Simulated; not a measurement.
Q: Nb$_{3}$Sn (A15 (Cr3Si type), Pm-3n) is relaxed with DFT-r²SCAN with PAW potentials. What lattice parameters of the conventional cell result?

A: a = 5.305 Å.

Measured, for comparison: a (Å) 5.289 [temperature not stated; as given in arXiv:2406.00817] against 5.305. The calculation is for a static lattice.

The r²SCAN relaxation kept the symmetry of its start. No spin polarisation was allowed. Scalar-relativistic: spin–orbit coupling is off unless named, which matters more the heavier the elements.

Potentials: the earlier of the program's two PAW sets. The files were generated under PBE; for other functionals the program regenerates the frozen cores, and for LDA and PBEsol the local potential too.
